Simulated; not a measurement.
# 2H WSe2: how far can PBE be trusted?

Programs: an electronic-structure code.

### Question
For which of these properties of 2H WSe2 does PBE miss the measurement, in which direction and by how much: lattice constant a, lattice parameter c, band gap?

### Answer
PBE is well off the measurement for the lattice constant a (+1.19 %); lattice parameter c (+16.6 %).  In between, or not called against an uncorrected reference: band gap (-0.33 eV).

| property | PBE | LDA | PBEsol | HSE06 | reference | PBE less reference |
|---|---|---|---|---|---|---|
| lattice constant a (Å) | 3.321 | 3.250 | 3.271 | 3.287 | 3.282* | +1.19 % |
| c axis length (Å) | 15.107 | 12.819 | 13.225 | 14.658 | 12.96* | +16.6 % |
| cohesive energy (eV/atom) | 5.11 | 6.35 | 5.66 | – | – | – |
| band gap (eV), at the measured cell, all with SOC | 0.87 | 0.82 | 0.84 | 1.32 | 1.2* | -0.33 eV |
| formation enthalpy (eV/atom) | -0.561 | -0.607 | -0.595 | -0.637 | – | – |
| interlayer binding energy (meV/Å²) | 0.6 | 13.4 | 4.5 | – | – | – |
| direct gap at Γ (eV), at the measured cell, all with SOC | 2.43 | 2.41 | 2.43 | 3.04 | – | – |

Where no measured value is used, PBE differs from PBEsol by -0.55 eV/atom in the cohesive energy; from HSE06 by +0.076 eV/atom in the formation enthalpy; from PBEsol by -87 % in the interlayer binding energy; from HSE06 by -0.61 eV in the direct gap at Γ.

A star marks values at room or unstated temperature without corrections; heat and zero-point motion as a rule enlarge cells and lower moduli and gaps.

Called well off clearly beyond 0.30 eV for the band gap (bounds picked here from the quality of each reference); the lattice constant a is called against an uncorrected reference, since a correction would as a rule widen the miss or is far smaller; the lattice parameter c is called against an uncorrected reference, since a correction would as a rule widen the miss or is far smaller.

The references are measured values: lattice constant a room temperature, lattice parameter c room temperature, band gap room temperature.

Unless a row names a cell, each level is at its own relaxed cell.

Density-functional gaps are differences of (generalised) Kohn–Sham levels.

Caveats: an element that serves as reference relaxed to a cell well above its measured volume (PBE); the cell comes from a level without a dispersion term, which matters for the spacing of layers, chains or molecules (PBE, LDA, PBEsol, HSE06). The program's density-functional and Hartree–Fock values are scalar-relativistic unless marked +SOC, with PAW data made under PBE.

References as tabulated in arXiv:1605.07067; Bastos et al. (2019), arXiv:1903.08112.
